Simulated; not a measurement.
# C₃H₄O: geometry at several levels

Wanted for C₃H₄O: geometry at several levels.

Program: an electronic-structure code. Level of theory: the levels named in each step. These are calculated values, not measurements.

**Experimental background.**

“Discovery of CH3CHCO in TMC-1 with the QUIJOTE line survey”, 2023, arxiv:2302.08825 reports, for the gas of C3H4O: rotational constant 4139.25 ± 0.039 MHz.

NIST CCCBDB Release 22 (SRD 101), experimental dipoles reports, for the gas of C3H4O: dipole moment 1.79 D.

How close the calculation comes is told below.

## 1. The structure to begin with

Bond lengths: C1–C2 1.505 Å, C2–C3 1.292 Å, C3–O4 1.166 Å, C1–H5 1.086 Å, C1–H6 1.086 Å, C1–H7 1.093 Å, C2–H8 1.078 Å. Angles: C1–C2–C3 124.5°, C1–C2–H8 117.4°, C3–C2–H8 118.1°, C2–C1–H5 110.7°, C2–C1–H6 110.3°, C2–C1–H7 110.1°, H5–C1–H6 108.8°, H5–C1–H7 108.7°, H6–C1–H7 108.2°, C2–C3–O4 179.5°.

Coordinates:

```xyz
8

C    -1.7864   -0.3681   -0.0493
C    -0.5799    0.4601    0.3026
C     0.6380    0.1353    0.0194
O     1.7403   -0.1497   -0.2313
H    -1.4909   -1.2712   -0.5755
H    -2.4623    0.2004   -0.6808
H    -2.3246   -0.6525    0.8587
H    -0.7504    1.3861    0.8278
```

## 2. A rough first relaxation, PBE-D4/def2-SVP

This run stands in another session on the same molecule. It ended at:

```xyz
8

C    -1.7950   -0.3696   -0.0467
C    -0.5887    0.4686    0.3099
C     0.6642    0.1420    0.0207
O     1.7774   -0.1480   -0.2361
H    -1.5063   -1.2936   -0.5839
H    -2.4966    0.1910   -0.7006
H    -2.3577   -0.6738    0.8615
H    -0.7134    1.4238    0.8469
```

## 3. Relaxation, r2SCAN-D4/def2-TZVPP

input.yaml reads:

```yaml
crystal:
  periodic: [false, false, false]
  atoms:
    - { symbol: C, position_ang: [-1.79500853, -0.36960717, -0.04672632] }
    - { symbol: C, position_ang: [-0.58872775, 0.46863252, 0.30985172] }
    - { symbol: C, position_ang: [0.66415238, 0.14204501, 0.02072173] }
    - { symbol: O, position_ang: [1.77736648, -0.14800134, -0.2361158] }
    - { symbol: H, position_ang: [-1.50631767, -1.29359398, -0.58394607] }
    - { symbol: H, position_ang: [-2.4966132, 0.19095798, -0.70060872] }
    - { symbol: H, position_ang: [-2.35771086, -0.67381514, 0.86146888] }
    - { symbol: H, position_ang: [-0.71342085, 1.42382213, 0.84691458] }
basis:
  gaussian: { orbitals: def2-TZVPP }
hamiltonian:
  xc: r2scan
  dispersion: d4
relax:
  f_tol: 0.002
  max_steps: 150
```

Run with:

```console
dft run input.yaml --threads 4 --pin off --max-ram 10240MiB --backend cpu --events-out ev --progress --plain --runs-dir out
```

Standard output:

```text
Warning: RAYON_NUM_THREADS=4 ignored (pool sized by the plan → 4); use --threads N
The last accepted step is kept in <dir> (removed where the run ends without a failure and the disk answers)
Engine: dft, aarch64-unknown-linux-gnu
Functional definition: r2SCAN
  parameter k0 = 0.174
  parameter k1 = 0.065
  parameter a1 = 4.9479
  exchange = r2scan_x(k0 = k0, k1 = k1, a1 = a1)
  correlation = r2scan_c
927 factors; their error is unknown
mean field evaluation 1: about -5212.7841 eV, gradient 6.3e1 eV
mean field evaluation 2: about -5203.1819 eV, gradient 8.5e1 eV
mean field evaluation 4: about -5221.1853 eV, gradient 1.1e1 eV
mean field evaluation 8: about -5221.4085 eV, gradient 2.8e-1 eV
mean field evaluation 16: about -5221.3883 eV, gradient 6.3e-4 eV
mean field -5221.38826460 eV, -191.8824795399 hartree, gradient 8.9e-5 eV, S^2 0.000000; 0 other end points of the search recorded, 0 dependent functions left out
the calculation of the forces begins
reference -5221.38827422 eV, -191.8824798935 hartree; 15, 15 occupied and 165, 165 virtual orbitals, 927 factors
relax step   1: F+E_penalty+E_count = -5221.41530969 eV  Δ(F+E_penalty+E_count) = +0.000e0 eV  max|allowed force component| = 1.246e0 eV/Å  Δτ_max = 0.0000 Å  (29 SCF iters, accepted)
these checks for a lower state are left out or cut short: starts, cluster_reference, orbital_swaps, neighbouring_geometries, increment
927 factors; their error is unknown
mean field -5221.42697825 eV, -191.8839022404 hartree, gradient 1.6e-5 eV, S^2 0.000000; 0 other end points of the search recorded, 0 dependent functions left out
the calculation of the forces begins
reference -5221.42698781 eV, -191.8839025916 hartree; 15, 15 occupied and 165, 165 virtual orbitals, 927 factors
relax step   2: F+E_penalty+E_count = -5221.45410279 eV  Δ(F+E_penalty+E_count) = -3.879e-2 eV  max|allowed force component| = 1.769e-1 eV/Å  Δτ_max = 0.0293 Å  (36 SCF iters, accepted)
these checks for a lower state are left out or cut short: starts, cluster_reference, orbital_swaps, neighbouring_geometries, increment
927 factors; their error is unknown
mean field evaluation 32: about -5221.4295 eV, gradient 1.6e-5 eV
mean field -5221.42946716 eV, -191.8839937061 hartree, gradient 1.6e-5 eV, S^2 0.000000; 0 other end points of the search recorded, 0 dependent functions left out
the calculation of the forces begins
reference -5221.42947669 eV, -191.8839940564 hartree; 15, 15 occupied and 165, 165 virtual orbitals, 927 factors
relax step   3: F+E_penalty+E_count = -5221.45661188 eV  Δ(F+E_penalty+E_count) = -2.509e-3 eV  max|allowed force component| = 2.755e-2 eV/Å  Δτ_max = 0.0080 Å  (37 SCF iters, accepted)
these checks for a lower state are left out or cut short: starts, cluster_reference, orbital_swaps, neighbouring_geometries, increment
927 factors; their error is unknown
mean field -5221.42952955 eV, -191.8839959988 hartree, gradient 1.6e-5 eV, S^2 0.000000; 0 other end points of the search recorded, 0 dependent functions left out
the calculation of the forces begins
reference -5221.42953908 eV, -191.8839963491 hartree; 15, 15 occupied and 165, 165 virtual orbitals, 927 factors
relax step   4: F+E_penalty+E_count = -5221.45667694 eV  Δ(F+E_penalty+E_count) = -6.506e-5 eV  max|allowed force component| = 1.947e-2 eV/Å  Δτ_max = 0.0021 Å  (37 SCF iters, accepted)
these checks for a lower state are left out or cut short: starts, cluster_reference, orbital_swaps, neighbouring_geometries, increment
927 factors; their error is unknown
mean field -5221.42960335 eV, -191.8839987109 hartree, gradient 1.6e-5 eV, S^2 0.000000; 0 other end points of the search recorded, 0 dependent functions left out
the calculation of the forces begins
reference -5221.42961288 eV, -191.8839990611 hartree; 15, 15 occupied and 165, 165 virtual orbitals, 927 factors
relax step   5: F+E_penalty+E_count = -5221.45675820 eV  Δ(F+E_penalty+E_count) = -8.126e-5 eV  max|allowed force component| = 1.107e-2 eV/Å  Δτ_max = 0.0064 Å  (35 SCF iters, accepted)
these checks for a lower state are left out or cut short: starts, cluster_reference, orbital_swaps, neighbouring_geometries, increment
927 factors; their error is unknown
mean field -5221.42961156 eV, -191.8839990128 hartree, gradient 1.6e-5 eV, S^2 0.000000; 0 other end points of the search recorded, 0 dependent functions left out
the calculation of the forces begins
reference -5221.42962109 eV, -191.8839993630 hartree; 15, 15 occupied and 165, 165 virtual orbitals, 927 factors
relax step   6: F+E_penalty+E_count = -5221.45676985 eV  Δ(F+E_penalty+E_count) = -1.166e-5 eV  max|allowed force component| = 4.163e-3 eV/Å  Δτ_max = 0.0024 Å  (36 SCF iters, accepted)
these checks for a lower state are left out or cut short: starts, cluster_reference, orbital_swaps, neighbouring_geometries, increment
927 factors; their error is unknown
mean field -5221.42961248 eV, -191.8839990467 hartree, gradient 1.6e-5 eV, S^2 0.000000; 0 other end points of the search recorded, 0 dependent functions left out
the calculation of the forces begins
reference -5221.42962201 eV, -191.8839993969 hartree; 15, 15 occupied and 165, 165 virtual orbitals, 927 factors
relax step   7: F+E_penalty+E_count = -5221.45677049 eV  Δ(F+E_penalty+E_count) = -6.311e-7 eV  max|allowed force component| = 1.461e-3 eV/Å  Δτ_max = 0.0003 Å  (36 SCF iters, accepted)
927 factors; their error is unknown
mean field evaluation 64: about -5221.4296 eV, gradient 2.2e-4 eV
mean field -5221.42961248 eV, -191.8839990467 hartree, gradient 1.6e-5 eV, S^2 0.000000; 1 other end points of the search recorded, 0 dependent functions left out
the calculation of the forces begins
reference -5221.42962201 eV, -191.8839993969 hartree; 15, 15 occupied and 165, 165 virtual orbitals, 927 factors
Total energy: -5221.45678001 eV, -191.8849974350 hartree
Atom 0 at    -1.787341    -0.368073    -0.046602 Å, force    -0.000491    -0.000300    -0.000106 eV/Å
Atom 1 at    -0.591711     0.475421     0.314351 Å, force    -0.000651     0.000132     0.000078 eV/Å
Atom 2 at     0.640332     0.141567     0.022072 Å, force     0.001461    -0.000242    -0.000301 eV/Å
Atom 3 at     1.735027    -0.160075    -0.240399 Å, force    -0.000561     0.000119     0.000126 eV/Å
Atom 4 at    -1.486085    -1.273299    -0.573036 Å, force     0.000360     0.000042     0.000024 eV/Å
Atom 5 at    -2.473908     0.181609    -0.694977 Å, force     0.000016     0.000055     0.000332 eV/Å
Atom 6 at    -2.338567    -0.670166     0.847158 Å, force    -0.000087     0.000288    -0.000143 eV/Å
Atom 7 at    -0.714026     1.413456     0.842993 Å, force    -0.000048    -0.000094    -0.000010 eV/Å
Dipole moment:    -0.375580     0.058294     0.065096 e Å
```

It took 25 s on 4 threads of Arm Neoverse N1, shared host; peak memory 0.32 GiB.

Step by step:

| step | energy from step 1 (eV) | largest force component (eV/Å) |
| --- | --- | --- |
| 1 | 0.0000 | 1.2464 |
| 2 | -0.0388 | 0.1769 |
| 3 | -0.0413 | 0.0276 |
| 4 | -0.0414 | 0.0195 |
| 5 | -0.0414 | 0.0111 |
| 6 | -0.0415 | 0.0042 |
| 7 | -0.0415 | 0.0015 |

Step 1 is the start.

Before: Bond lengths: C1–C2 1.512 Å, C2–C3 1.327 Å, C3–O4 1.179 Å, C1–H5 1.107 Å, C1–H6 1.111 Å, C1–H7 1.111 Å, C2–H8 1.103 Å. Angles: C1–C2–C3 124.5°, C1–C2–H8 120.3°, C3–C2–H8 115.2°, C2–C1–H5 111.7°, C2–C1–H6 111.3°, C2–C1–H7 111.3°, H5–C1–H6 107.5°, H5–C1–H7 107.5°, H6–C1–H7 107.4°, C2–C3–O4 180.0°.

After: Bond lengths: C1–C2 1.507 Å, C2–C3 1.310 Å, C3–O4 1.165 Å, C1–H5 1.090 Å, C1–H6 1.093 Å, C1–H7 1.093 Å, C2–H8 1.084 Å. Angles: C1–C2–C3 123.4°, C1–C2–H8 120.8°, C3–C2–H8 115.8°, C2–C1–H5 111.2°, C2–C1–H6 111.0°, C2–C1–H7 111.0°, H5–C1–H6 107.8°, H5–C1–H7 107.8°, H6–C1–H7 107.9°, C2–C3–O4 179.7°.

## 4. Relaxation, B3LYP-D4/def2-TZVPP

input.yaml, as its differences from that of step 3:

```diff
@@ -14,3 +14,3 @@
 hamiltonian:
-  xc: r2scan
+  xc: { name: B3LYP }
   dispersion: d4
```

Run with:

```console
dft run input.yaml --threads 4 --pin off --max-ram 10240MiB --backend cpu --events-out ev --progress --plain --runs-dir out
```

Standard output (excerpt; [...] marks lines left out):

```text
Warning: RAYON_NUM_THREADS=4 ignored (pool sized by the plan → 4); use --threads N
[...]
Functional definition: B3LYP
[...]
927 factors; their error is unknown
[...]
mean field -5224.50566729 eV, -191.9970419758 hartree, gradient 1.5e-5 eV, S^2 0.000000; 0 other end points of the search recorded, 0 dependent functions left out
[...]
reference -5224.50590552 eV, -191.9970507307 hartree; 15, 15 occupied and 165, 165 virtual orbitals, 927 factors
relax step   1: F+E_penalty+E_count = -5224.67986879 eV  Δ(F+E_penalty+E_count) = +0.000e0 eV  max|allowed force component| = 1.428e0 eV/Å  Δτ_max = 0.0000 Å  (29 SCF iters, accepted)
[...]
relax step   6: F+E_penalty+E_count = -5224.72735723 eV  Δ(F+E_penalty+E_count) = -1.150e-5 eV  max|allowed force component| = 6.018e-3 eV/Å  Δτ_max = 0.0027 Å  (35 SCF iters, accepted)
[...]
reference -5224.55196024 eV, -191.9987432102 hartree; 15, 15 occupied and 165, 165 virtual orbitals, 927 factors
Total energy: -5224.72759499 eV, -192.0051976682 hartree
Atom 0 at    -1.787933    -0.368594    -0.046839 Å, force    -0.000260    -0.000292    -0.000135 eV/Å
Atom 1 at    -0.589257     0.475117     0.313945 Å, force    -0.000227     0.000076     0.000046 eV/Å
Atom 2 at     0.642207     0.142358     0.022357 Å, force     0.000534    -0.000030    -0.000106 eV/Å
Atom 3 at     1.735525    -0.157726    -0.239102 Å, force    -0.000401     0.000093     0.000088 eV/Å
Atom 4 at    -1.490216    -1.274159    -0.573196 Å, force     0.000001    -0.000015     0.000058 eV/Å
Atom 5 at    -2.473920     0.181375    -0.693672 Å, force     0.000034     0.000009    -0.000034 eV/Å
Atom 6 at    -2.338711    -0.669251     0.846297 Å, force    -0.000011    -0.000060    -0.000035 eV/Å
Atom 7 at    -0.713976     1.411322     0.841770 Å, force     0.000330     0.000219     0.000118 eV/Å
Dipole moment:    -0.381043     0.062253     0.067757 e Å
```

Wall time 19 s (4 threads of Arm Neoverse N1, shared host); peak memory 0.33 GiB.

Step by step:

| step | E - E(step 1) (eV) | largest force component (eV/Å) |
| --- | --- | --- |
| 1 | 0.0000 | 1.4277 |
| 2 | -0.0445 | 0.2133 |
| 3 | -0.0473 | 0.0366 |
| 4 | -0.0474 | 0.0206 |
| 5 | -0.0475 | 0.0103 |
| 6 | -0.0475 | 0.0060 |
| 7 | -0.0475 | 0.0005 |

Step 1 is the start.

Before: Bond lengths: C1–C2 1.512 Å, C2–C3 1.327 Å, C3–O4 1.179 Å, C1–H5 1.107 Å, C1–H6 1.111 Å, C1–H7 1.111 Å, C2–H8 1.103 Å. Angles: C1–C2–C3 124.5°, C1–C2–H8 120.3°, C3–C2–H8 115.2°, C2–C1–H5 111.7°, C2–C1–H6 111.3°, C2–C1–H7 111.3°, H5–C1–H6 107.5°, H5–C1–H7 107.5°, H6–C1–H7 107.4°, C2–C3–O4 180.0°.

After: Bond lengths: C1–C2 1.510 Å, C2–C3 1.309 Å, C3–O4 1.164 Å, C1–H5 1.089 Å, C1–H6 1.092 Å, C1–H7 1.092 Å, C2–H8 1.082 Å. Angles: C1–C2–C3 123.5°, C1–C2–H8 120.6°, C3–C2–H8 115.9°, C2–C1–H5 111.3°, C2–C1–H6 111.0°, C2–C1–H7 111.0°, H5–C1–H6 107.7°, H5–C1–H7 107.7°, H6–C1–H7 107.9°, C2–C3–O4 179.8°.

## 5. The levels compared

```csv
level,C1–C2 (Å),C2–C3 (Å),C3–O4 (Å),rotational constants (MHz),dipole (D),CPU time
r2SCAN-D4/def2-TZVPP,1.5071,1.3095,1.1654,"39258, 4502.4, 4143.4",1.85,94 s
B3LYP-D4/def2-TZVPP,1.5096,1.3085,1.1635,"39347, 4500.3, 4142.2",1.88,72 s
```

Constants are for the commonest isotopes at the equilibrium geometry; times are CPU times of the relaxations.

## 6. Summary of results

```
                    quantity    value
C1–C2 at B3LYP-D4/def2-TZVPP  1.510 Å
C2–C3 at B3LYP-D4/def2-TZVPP  1.309 Å
C3–O4 at B3LYP-D4/def2-TZVPP  1.164 Å
```

**Reading.** The C–C distance spreads over 0.002 Å, from r2SCAN-D4/def2-TZVPP (shortest) to B3LYP-D4/def2-TZVPP. The geometry at B3LYP-D4/def2-TZVPP gives a rotational constant C of 4142.2 MHz for the commonest isotopes; measured is 4139.25 MHz (“Discovery of CH3CHCO in TMC-1 with the QUIJOTE line survey”, 2023, arxiv:2302.08825), a miss of +0.1 %. Ground-state constants hold zero-point motion. The misses by level: r2SCAN-D4/def2-TZVPP +0.1 % (94 s); B3LYP-D4/def2-TZVPP +0.1 % (72 s). Measured dipole moment of C3H4O: 1.79 D (NIST CCCBDB Release 22 (SRD 101), experimental dipoles). This calculation gives 1.88 D (+5.2 %). That is B3LYP-D4/def2-TZVPP.
